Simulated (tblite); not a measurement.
# GFN2-xTB run of C5H12 (pentane)

Wanted: the response to a field of C5H12 (pentane). The job is set up through a Python script.

Program for the calculation: tblite 0.8.0.

12 further runs of the same task are left out: 12 set aside as unsound or not needed.

**What was measured.**

From NIST CCCBDB, for the gas: mean polarisability 66.67 bohr³.

How close the calculation comes is told below.

### Step 1. The system as given

C5H12: 17 atoms, total charge 0, spin state singlet. As SMILES, `CCCCC`. Geometry: relaxed at PBE0-D4/def2-TZVP. This is one conformer, not always the lowest.

Bond lengths: C1–C2 1.519 Å, C2–C3 1.521 Å, C3–C4 1.523 Å, C4–C5 1.520 Å, C1–H6 1.092 Å, C1–H7 1.094 Å, C1–H8 1.094 Å, C2–H9 1.095 Å, C2–H10 1.097 Å, C3–H11 1.096 Å, C3–H12 1.098 Å, C4–H13 1.095 Å, C4–H14 1.097 Å, C5–H15 1.092 Å, C5–H16 1.094 Å, C5–H17 1.092 Å. Some angles: C1–C2–C3 112.7°, C2–C3–C4 114.5°, C3–C4–C5 114.1°, C1–C2–H9 109.3°, C1–C2–H10 109.7°, C3–C2–H9 109.9°, C3–C2–H10 109.0°, C2–C1–H6 111.7°, C2–C1–H7 111.1°, C2–C1–H8 111.0°.

### Step 2. The polarisability at GFN2-xTB

Input file input.xyz:

```xyz
17
start geometry
C     -0.346980     0.370840     2.362590
C      0.309780     0.295770     0.995020
C     -0.427630    -0.630520     0.040160
C      0.233280    -0.789610    -1.322960
C      0.270320     0.487360    -2.147230
H      0.196560     1.038290     3.035310
H     -0.388970    -0.615110     2.834260
H     -1.373370     0.740980     2.285710
H      0.369380     1.301640     0.567010
H      1.344910    -0.050720     1.101480
H     -0.519460    -1.617010     0.509840
H     -1.453670    -0.264510    -0.095750
H     -0.300300    -1.562810    -1.885630
H      1.253870    -1.166290    -1.185190
H      0.870750     1.264040    -1.668190
H     -0.736970     0.890030    -2.290340
H      0.698480     0.307610    -3.136090
```

Input file script.py:

```python
import json
import numpy as np
from tblite.interface import Calculator
from tblite.library import ffi
from tblite.interface import symbols_to_numbers

symbols = list(map(str, np.loadtxt("input.xyz", skiprows=2, usecols=0, dtype=str, ndmin=1)))
numbers = np.array(symbols_to_numbers(symbols))
positions = np.loadtxt("input.xyz", skiprows=2, usecols=(1, 2, 3), ndmin=2) / 0.52917721

def dipole(field):
    xtb = Calculator("GFN2-xTB", numbers, positions, charge=0, uhf=0)
    xtb.set("verbosity", 0)
    xtb.set("accuracy", 0.01)
    xtb.add("electric-field", ffi.new("double[3]", list(field)))
    return xtb.singlepoint()

F = 0.001  # field step, atomic units
res = dipole([0.0, 0.0, 0.0])
alpha = np.array([(dipole(F * v).get('dipole') - dipole(-F * v).get('dipole')) / (2 * F) for v in np.eye(3)])
print(f"E = {res.get('energy'):.8f} Eh")
print("polarizability tensor (bohr^3)")
for row in alpha:
    print("".join(f"{v:12.4f}" for v in row))
w = np.linalg.eigvalsh((alpha + alpha.T) / 2)
print("principal values", np.round(w, 3), " isotropic %.3f" % w.mean())
out = {k: np.asarray(res.get(k)).tolist() for k in ("energy", "gradient", "charges", "dipole", "orbital-energies", "orbital-occupations")}
out.update(symbols=symbols, positions=(positions * 0.529177210903).tolist(), alpha=alpha.tolist())
json.dump(out, open("results.json", "w"))
```

Launch:

```bash
python script.py
```

What it wrote:

```text
E = -16.82799049 Eh
polarizability tensor (bohr^3)
     30.1876      0.2170     -0.8007
      0.2170     30.8431      0.4490
     -0.8008      0.4491     35.4019
principal values [29.973 30.901 35.558]  isotropic 32.144
```

Run time: 0.18 s. Hardware: 1 thread of Arm Neoverse V1, shared host.

### Step 3. Results

At GFN2-xTB:

```
                  quantity         value
              total energy  -16.82799 Eh
             dipole moment        0.02 D
               HOMO energy     -11.31 eV
               LUMO energy       2.17 eV
             HOMO–LUMO gap      13.49 eV
  largest force on an atom    0.521 eV/Å
mean static polarisability    32.1 bohr³
```

What this shows: Mulliken charges run from -0.10 on C1 to +0.03 on H15. The largest force is 0.52 eV/Å: the shape isn't a stationary point for this species at this level. Experiment gives 66.7 bohr³ for the mean polarisability (NIST CCCBDB), so the computed value is 34.5 bohr³ (52 %) too low.
